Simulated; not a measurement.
Candidates compared on computed values. The layers that confine heat around a phase-change memory cell, and thermal barrier coatings, want the lowest attainable thermal conductivity.

The yardstick is α-quartz SiO2. High-temperature limit of the Cahill–Pohl model. A layer 20 nm thick carries 3 GW/m².

Where the numbers come from: v_l, v_t, Young's modulus: r²SCAN, elastic tensor, Hill average; volume per atom: r²SCAN, relaxed cell; gap: r²SCAN.

Started from generated or typed cells, with no claim that the phase is known: 6H-AlN. Runs started from generated or typed cells of the structure named: AlAs; AlP; AlSb. No claim is made that these are known or stable phases: GaAlN2 (P-4m2, tP4). Over 15 meV/atom above the lowest phase of their formula at hand: 6H-AlN (17 meV/atom, r²SCAN). Spin–orbit coupling is left out unless named; in separate runs it moves the gap by AlAs −0.10 eV (r²SCAN), AlSb −0.21 eV (r²SCAN); it moves the gap of GaAlN2 (P-4m2, tP4) by under 0.05 eV.

| crystal | v_l (km/s) | v_t (km/s) | V (Å³/atom) | Young's modulus (GPa) | E_g (eV) | measured κ near 300 K (W/(m·K)) |
|---|---|---|---|---|---|---|
| AlAs (zinc blende) | 6.06 | 3.49 | 22.88 | 113 | 1.81 | 98 |
| GaAlN2 (P-4m2, tP4) | 8.77 | 5.05 | 10.89 | 304 | 3.37 | – |
| 6H-AlN | 10.90 | 6.38 | 10.42 | 329 | 4.44 | – |
| AlP (zinc blende) | 8.25 | 4.70 | 20.56 | 130 | 1.93 | 90 |
| α-quartz SiO2, reference | 6.07 | 4.09 | 12.62 | 95.7 | 6.60 | – |
| AlSb (zinc blende) | 4.86 | 2.79 | 29.46 | 81.7 | 1.50 | 56 |

Definitions used: κ_min = k_B n^(2/3)(v_l + 2v_t)/2.48 = 0.5567 (v_l + 2v_t)/V^(2/3); drop = flux × thickness/κ_min; relative value = κ_min/κ_min,ref.

### Question
From the table, find κ_min, temperature drop and relative κ_min for AlSb.

### Answer

κ_min = 0.5567 × (4.86 + 2 × 2.79)/29.46^(2/3) = 0.609 W/(m·K); temperature drop: 3 GW/m² × 20 nm/0.609 = 99 K; relative κ_min: 0.609/1.464 = 0.42.

### Question
Rank all rows by relative κ_min, lowest first.

### Answer
The same steps for every row:

| crystal | κ_min (W/(m·K)) | temperature drop (K) | κ_min (relative) |
|---|---|---|---|
| AlAs (zinc blende) | 0.901 | 67 | 0.62 |
| GaAlN2 (P-4m2, tP4) | 2.138 | 28 | 1.46 |
| 6H-AlN | 2.761 | 22 | 1.89 |
| AlP (zinc blende) | 1.309 | 46 | 0.89 |
| α-quartz SiO2, reference | 1.464 | 41 | 1.00 |
| AlSb (zinc blende) | 0.609 | 99 | 0.42 |

Ranking by relative κ_min, lowest first: AlSb (0.42 ± 0.0093), AlAs (0.62 ± 0.014), AlP (0.89 ± 0.020), α-quartz SiO2 (1.00 ± 0.022), GaAlN2 (P-4m2, tP4) (1.46 ± 0.033), 6H-AlN (1.89 ± 0.042). The ± follows from allowances picked for this note (v_l 3 %, v_t 3 %, volume per atom 1 %), carried to first order and added in quadrature, each row's own inputs moving alone; ≈ joins neighbours closer than their two ± added in quadrature. On this figure 3 of 5 candidates do clearly better than the reference.

### Question
How does κ_min vary with Young's modulus across these crystals?

### Answer
κ_min rises with Young's modulus in these rows (rank correlation 0.83 over 6 rows). The usual reason: stiff bonds mean fast sound.

κ_min estimates the floor for disordered forms near or above the Debye temperature; it is no prediction for the crystal, which as a rule conducts more, and far more where bonds are stiff. Only crystals with gaps over 1.2 eV at this level were drawn, so that electrons carry little heat when undoped. Where several phases of a formula are at hand, those over 0.1 eV/atom above the lowest were not drawn (by r²SCAN where it compared them, else by the largest value; a layered or molecular lowest phase counts only with a dispersion term); other phases could lie lower still. Crystals of Pb, Bi, Tl or Hg, those whose gap spin–orbit coupling moves by over 0.3 eV, and those of Te, I or Sb with no such test at hand were not drawn. The rows are a sample and no shortlist: familiar crystals first, some related and some not, whatever their agreement with measurement; tables with many equal figures were not kept. Limits of the draw: no hydrogen; for moduli and speeds, an anisotropy index under 2.5, no layered crystals; no unfamiliar magnets, and cubic perovskites only if shown or known to be stable. As a rule kept out of such tables: 4f compounds, open-shell compounds run without a Hubbard term, cells found unstable in the tests at hand, cells close to a higher symmetry, and runs set to a pressure or over 12 % in volume from the crystal's fullest run. A dash marks a value that is not given here.

A measured value of the kinds listed is shown where the reference table holds a checked lead value of that kind for the structure, not marked there as doubtful, approximate or recalled, whatever its agreement with ours; values from the Materials Project, the COD, web pages and sources after 2024 are not used, and direct gaps only where our runs find the gap direct. Measured values: AlAs κ near 300 K (lattice; room temperature; 300 K), AlP κ near 300 K (lattice; room temperature; 300 K), AlSb κ near 300 K (lattice; room temperature; 300 K), as given in Toher et al. 2017, arXiv:1611.05714. Differences from them hold thermal and zero-point effects unless the basis says static lattice.
